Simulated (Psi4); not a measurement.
**wB97X-V/cc-pVDZ run of C3H2N2 (malononitrile)**

What is the energy change on altering one bond length of C3H2N2 (malononitrile) at wB97X-V/cc-pVDZ? 

The calculation is run with Psi4 1.11.

**Experimental background.**

From NIST CCCBDB, for the gas: dipole moment 3.73 D.

The results are compared with them further down.

### 1 The system as given

C3H2N2 has 7 atoms, charge 0, and is taken as a singlet. As SMILES, `N#CCC#N`. The coordinates come from a PBE0-D4/def2-TZVP relaxation.

Bond lengths: N1–C2 1.147 Å, C2–C3 1.458 Å, C3–C4 1.458 Å, C4–N5 1.147 Å, C3–H6 1.094 Å, C3–H7 1.094 Å. Angles: N1–C2–C3 178.6°, C2–C3–C4 112.8°, C3–C4–N5 178.6°, C2–C3–H6 109.1°, C2–C3–H7 109.1°, C4–C3–H6 109.1°, C4–C3–H7 109.1°, H6–C3–H7 107.4°.

### 2 A single-point energy at wB97X-V/cc-pVDZ

c3h2n2.xyz

```xyz
7
C3H2N2
N     -0.585650    -2.221530     0.657900
C     -0.391150    -1.105540     0.475580
C     -0.162590     0.319800     0.272420
C      0.648110     0.600020    -0.906290
N      1.284310     0.847250    -1.828590
H      0.334090     0.732850     1.155760
H     -1.127130     0.827150     0.173200
```

c3h2n2.py

```python
import psi4

psi4.set_memory(2200000000)
psi4.set_num_threads(1)
psi4.core.set_output_file('output.dat', False)

with open('c3h2n2.xyz') as f:
    atoms = ''.join(f.readlines()[2:])
mol = psi4.geometry('0 1\n' + atoms + 'symmetry c1\nno_reorient\nno_com')

psi4.set_options({
    'basis': 'cc-pVDZ',
    'puream': True,
    'e_convergence': 1e-09,
    'd_convergence': 1e-08,
    'scf_type': 'pk',
    'dft_radial_points': 99,
    'dft_spherical_points': 590,
})

result, w = psi4.energy('WB97X-V', molecule=mol, return_wfn=True)
print(f'total energy {result:.8f} hartree = {result * 27.211386:.5f} eV')
```

Run with:

```bash
$ python c3h2n2.py
```

output.dat:

```text
[...]
  Running in c1 symmetry.
[...]
  Nuclear repulsion =  125.494772489757111
[...]
  Multiplicity = 1
[...]
  Nalpha       = 17
  Nbeta        = 17
[...]
    Number of basis functions: 80
[...]
   @RKS iter   1:  -224.74515733234864   -9.70334e-01   7.63223e-03 DIIS/ADIIS
[...]
   @RKS iter  12:  -224.92624730309743   -1.16529e-12   3.13624e-09 DIIS
[...]
    Orbital Energies [Eh]
    ---------------------
    Doubly Occupied:
       1A    -14.451865     2A    -14.451860     3A    -10.400741
       4A    -10.352501     5A    -10.352473     6A     -1.078972
       7A     -1.063816     8A     -0.972080     9A     -0.713797
      10A     -0.663617    11A     -0.636914    12A     -0.504642
      13A     -0.499338    14A     -0.479072    15A     -0.472949
      16A     -0.463356    17A     -0.452604
[...]
  @RKS Final Energy:  -224.92624730309743
   => Energetics <=
    Nuclear Repulsion Energy =            125.4947724897571106
    One-Electron Energy =                -550.4953136775203575
    Two-Electron Energy =                 221.3693019877048584
    DFT Exchange-Correlation Energy =     -21.4320917067509384
    Empirical Dispersion Energy =           0.0000000000000000
    VV10 Nonlocal Energy =                  0.1370836037118954
    Total Energy =                       -224.9262473030974263
[...]
 Multipole Moments:
 ------------------------------------------------------------------------------------
     Multipole            Electronic (a.u.)      Nuclear  (a.u.)        Total (a.u.)
 ------------------------------------------------------------------------------------
 L = 1.  Multiply by 2.5417464519 to convert [e a0] to [Debye]
 Dipole X            :         -9.3323963            8.8133047           -0.5190915
 Dipole Y            :         18.3579363          -17.3368766            1.0210597
 Dipole Z            :         15.6391585          -14.7693624            0.8697961
 Magnitude           :                                                    1.4382504
[...]
```

Standard output:

```text
total energy -224.92624730 hartree = -6120.55494 eV
```

Wall time 2.4 min (1 thread of Intel Xeon Platinum 8259CL at 2.50GHz (Skylake/Cascade Lake), shared host); peak memory 1.2 GiB.

### 3 The distorted shape, same level

c3h2n2.py

```python
import psi4

psi4.set_memory(2200000000)
psi4.set_num_threads(1)
psi4.set_output_file('c3h2n2.out', False)

molecule = psi4.geometry("""
0 1
N     -0.991019    -2.361647     1.247282
C     -0.796519    -1.245657     1.064962
C     -0.567959     0.179683     0.861802
C      0.648110     0.600020    -0.906290
N      1.284310     0.847250    -1.828590
H     -0.071279     0.592733     1.745142
H     -1.532499     0.687033     0.762582
symmetry c1
no_reorient
no_com
""")

psi4.set_options({
    'basis': 'cc-pVDZ',
    'reference': 'rks',
    'puream': True,
    'e_convergence': 1e-09,
    'd_convergence': 1e-08,
    'scf_type': 'pk',
    'dft_radial_points': 99,
    'dft_spherical_points': 590,
})

e_tot = psi4.energy("wb97x-v")
print(f'total energy {e_tot:.8f} hartree = {e_tot * 27.211386:.5f} eV')
```

Run with:

```bash
$ python c3h2n2.py
```

c3h2n2.out:

```text
[...]
  Running in c1 symmetry.
[...]
  Nuclear repulsion =  113.799789361846280
[...]
  Multiplicity = 1
[...]
  Nalpha       = 17
  Nbeta        = 17
[...]
    Number of basis functions: 80
[...]
   @RKS iter   1:  -224.61869837628865   -1.42043e+00   7.97041e-03 ADIIS/DIIS
[...]
   @RKS iter  13:  -224.81456014686424   -1.16529e-12   3.63270e-09 DIIS
[...]
    Orbital Energies [Eh]
    ---------------------
    Doubly Occupied:
       1A    -14.471160     2A    -14.436933     3A    -10.453482
       4A    -10.368191     5A    -10.354476     6A     -1.086559
       7A     -1.046756     8A     -0.946528     9A     -0.675690
      10A     -0.629567    11A     -0.587124    12A     -0.515081
      13A     -0.503055    14A     -0.478579    15A     -0.459043
      16A     -0.458216    17A     -0.450925
[...]
  @RKS Final Energy:  -224.81456014686424
   => Energetics <=
    Nuclear Repulsion Energy =            113.7997893618462797
    One-Electron Energy =                -527.1494553426331322
    Two-Electron Energy =                 209.6856438320950247
    DFT Exchange-Correlation Energy =     -21.2887353051320147
    Empirical Dispersion Energy =           0.0000000000000000
    VV10 Nonlocal Energy =                  0.1381973069596205
    Total Energy =                       -224.8145601468642383
[...]
 Multipole Moments:
 ------------------------------------------------------------------------------------
     Multipole            Electronic (a.u.)      Nuclear  (a.u.)        Total (a.u.)
 ------------------------------------------------------------------------------------
 L = 1.  Multiply by 2.5417464519 to convert [e a0] to [Debye]
 Dipole X            :          6.4523875           -7.2734595           -0.8210720
 Dipole Y            :         23.6574507          -22.8973145            0.7601362
 Dipole Z            :         -7.3259701            8.6198194            1.2938493
 Magnitude           :                                                    1.7105591
[...]
```

Standard output:

```text
total energy -224.81456015 hartree = -6117.51577 eV
```

Wall time 2.6 min (1 thread of Intel Xeon Platinum 8259CL at 2.50GHz (Skylake/Cascade Lake), shared host); peak memory 1.1 GiB.

### 4 Results

At wB97X-V/cc-pVDZ:

| quantity | value |
| --- | --- |
| first shape: total energy | -224.92625 Eh |
| first shape: dipole moment | 3.66 D |
| first shape: HOMO energy | -12.32 eV |
| first shape: LUMO energy | 2.20 eV |
| first shape: HOMO–LUMO gap | 14.52 eV |
| distorted shape: total energy | -224.81456 Eh |
| distorted shape: dipole moment | 4.35 D |
| distorted shape: HOMO energy | -12.27 eV |
| distorted shape: LUMO energy | -1.69 eV |
| distorted shape: HOMO–LUMO gap | 10.58 eV |
| energy change with the C3–C4 bond stretched from 1.458 to 2.187 Å | 3.039 eV |

With the C3–C4 bond stretched from 1.458 to 2.187 Å the energy rises by 3.04 eV (293 kJ/mol). The first shape isn't relaxed at this level, so the change isn't measured from a minimum. The measured dipole moment is 3.73 D (NIST CCCBDB); the computed value is 0.07 D (2.0 %) too low.
